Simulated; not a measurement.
In the unnamed program at the PBEsol level (PAW), Zr3N4 in the cubic phase (I-43d; Zr on 12a, N on 16c) relaxes to a = 6.703 Å. Its formation energy from the elements is -1.67 eV/atom, with no fitted shifts.

It is gapped at this level: 0.76 eV (direct). The valence maximum lies at Γ and the conduction minimum at Γ. HSE06 on the same cell gives 1.68 eV. Gap from PBEsol with spin–orbit coupling: 0.73 eV.

The relaxed-ion elastic constants in GPa are C11 = 436, C12 = 150, C44 = 141. The elastic constants imply a Debye temperature near 662 K. Perturbation theory gives ε∞ = 13.2. Born charges are Zr +4.96, N -3.72 e. Bader charges are Zr +2.17, N -1.63 e.

Measured, for comparison: gap (eV) 1.60 [N 1s X-ray absorption and emission; temperature not stated; as given in Mikhail Yablonskikh, Dmytro Dzivenko, Judith Bourguille et al., physica status solidi (a) (2013), doi:10.1002/pssa.201330338] against 0.76 (0.73 with spin–orbit coupling); HSE06 1.68. The calculation is for a static lattice.

The cell was relaxed with PBEsol under the symmetry of its start. No spin polarisation was allowed. The references are the lowest solids computed at this level, not always the standard phases (solids in place of the gases). Scalar-relativistic: spin–orbit coupling is off unless named, which matters more the heavier the elements.

Potentials: the later of the program's two PAW sets.
